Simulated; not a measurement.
We consider 2H MoSe2, described by r²SCAN+rVV10 (PAW).

Run with plane-wave cutoff 500 eV, 12×12×4 k mesh (along the axes of the cell as run), gaussian smearing 0.02 eV, scalar-relativistic PAW data made under PBE.

Computed at the level's own relaxed cell.

Predict the equilibrium volume per atom, lattice parameter a and c axis length.


equilibrium volume per atom: 20.65 Å³/atom
lattice parameter a: 3.305 Å
c axis length: 13.093 Å

Measured, for comparison: lattice constant a 3.289 Å, lattice parameter c 12.927 Å (300 K, no zero-point or thermal correction; as tabulated in arXiv:1605.07067). Computed (rounded) less measured: lattice constant a +0.5 %, lattice parameter c +1.3 %.

The computed numbers hold no vibrational or temperature effects.
